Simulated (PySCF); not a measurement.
# Cohesive energy of rock-salt KCl: levels of theory against measurement

Reference value: 3.37 ± 0.007 eV/atom (measured, zero-point energy (Debye estimate) added; relative to neutral atoms; as tabulated in Doll and Stoll (1997), arXiv:cond-mat/9707218).

Task: Which of these levels comes closest to the reference, going by central values?
A. PBE (PySCF)
B. Hartree–Fock (PySCF)
C. MP2 (PySCF)

Result: C, MP2 (PySCF)

```json
[
 {"level (code)": "PBE (PySCF)", "value (eV/atom)": "3.13 ± 0.04", "cell (Å³/atom)": "32.45", "error (eV/atom)": "-0.24"},
 {"level (code)": "Hartree–Fock (PySCF)", "value (eV/atom)": "2.64 ± 0.04", "cell (Å³/atom)": "34.50", "error (eV/atom)": "-0.73"},
 {"level (code)": "MP2 (PySCF)", "value (eV/atom)": "3.51 ± 0.1", "cell (Å³/atom)": "29.38", "error (eV/atom)": "+0.14"}
]
```

Closest of these to the reference by central value: MP2 (+0.14 eV/atom), though its bar is too wide to settle the order of MP2 and PBE. Farthest off: Hartree–Fock (-0.73 eV/atom). Within 0.3 eV/atom: PBE, MP2.

A ± on a computed value is a rough bar: the spread of its extrapolation, a floor set from checks against published values, or a statistical error. Each level is taken at its own relaxed cell.

Differences are worked out from the printed values.
